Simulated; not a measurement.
We consider skutterudite CoSb3, described by r²SCAN+rVV10 (PAW).

Run with plane-wave cutoff 560 eV, 6×6×6 k mesh, Fermi–Dirac smearing 0.01 eV, no spin polarisation, scalar-relativistic PAW data made under PBE.

Shape and atoms are relaxed at each volume.

The direct gap at Γ against volume; x = 100 ln(V/22.934 Å³). One gap is withheld.

```json
[
 {"V (Å³/atom)": "22.017", "x": "-4.08", "gap (eV)": "0.622"},
 {"V (Å³/atom)": "22.475", "x": "-2.02", "gap (eV)": "0.549"},
 {"V (Å³/atom)": "22.934", "x": "0.00", "gap (eV)": "0.481"},
 {"V (Å³/atom)": "23.393", "x": "1.98", "gap (eV)": "0.416"},
 {"V (Å³/atom)": "23.851", "x": "3.92", "gap (eV)": "?"}
]
```

**Question.** Fit a straight line to the rows shown, give the volume deformation potential and predict the withheld gap.

**Answer.** Means of the 4 rows: x̄ = -1.030, ȳ = 0.5170 eV. Σ(x − x̄)(y − ȳ) = -0.6930 and Σ(x − x̄)² = 20.404, so the slope is -0.0340 eV per unit of x, and dE_g/d ln V = -3.4 eV. At x = 3.92: 0.5170 + (-0.0340) × (3.92 − (-1.030)) = 0.349 eV. The run gives 0.355 eV, 0.006 eV above the line, as the curve bends the same way over all rows.

Measured, for comparison: band gap 0.63 eV (temperature not stated, not corrected to a static lattice; as tabulated in Kim et al. (2020), doi:10.1038/s41597-020-00723-8).

Spin–orbit coupling is not included; with antimony it can shift the gap somewhat.
